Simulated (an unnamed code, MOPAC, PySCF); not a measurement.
## How well does each level of theory give the band gap of zinc-blende AlN (metastable phase)?

Reference value: 5.34 eV (measured, temperature not stated, no zero-point or thermal correction; as tabulated in Deguchi et al. (2016), arXiv:1512.06930).

```csv
level (code),value (eV),cell (Å³/atom),difference (eV)
AM1 semi-empirical Hartree-Fock (MOPAC),7.87,10.50,+2.53
LDA (unnamed code),3.24 (indirect),10.50,-2.10
PBE (unnamed code),3.32 (indirect),10.50,-2.02
PBEsol-D3(BJ) (unnamed code),3.20 (indirect),10.31,-2.14
G0W0@PBE (PySCF),5.05 ± 0.09,10.50,-0.29
```

Leaving aside AM1 semi-empirical Hartree-Fock (MOPAC) (doubt noted below): Of the ranked levels G0W0@PBE (-0.29 eV) comes nearest. Farthest off among them: PBEsol-D3(BJ) (-2.14 eV). Of the ranked levels only G0W0@PBE lands within 1 eV.

Density-functional gaps are differences of (generalised) Kohn–Sham levels of a static lattice; semilocal ones lie below quasiparticle gaps as a rule. Measured gaps hold zero-point and thermal shifts unless a correction is named.  A ± on a computed value is a rough bar: the spread of its extrapolation, a floor set from checks against published values, or a statistical error. AM1 semi-empirical Hartree-Fock (MOPAC): the gap is read on the k mesh or supercell of the run alone and can be too large. AM1 semi-empirical Hartree-Fock (MOPAC): the method was fitted mainly to molecules. AM1 semi-empirical Hartree-Fock (MOPAC): gaps of these semi-empirical methods are Hartree–Fock-like level differences, and their formation enthalpies are fitted 298 K values. Values are at the measured cell; PBEsol-D3(BJ) at the level's own relaxed cell. The unnamed code's density-functional and Hartree–Fock values are scalar-relativistic unless marked +SOC, with PAW data made under PBE.

Differences are worked out from the printed values.

The unnamed code is a quantum-chemistry and plane-wave program.
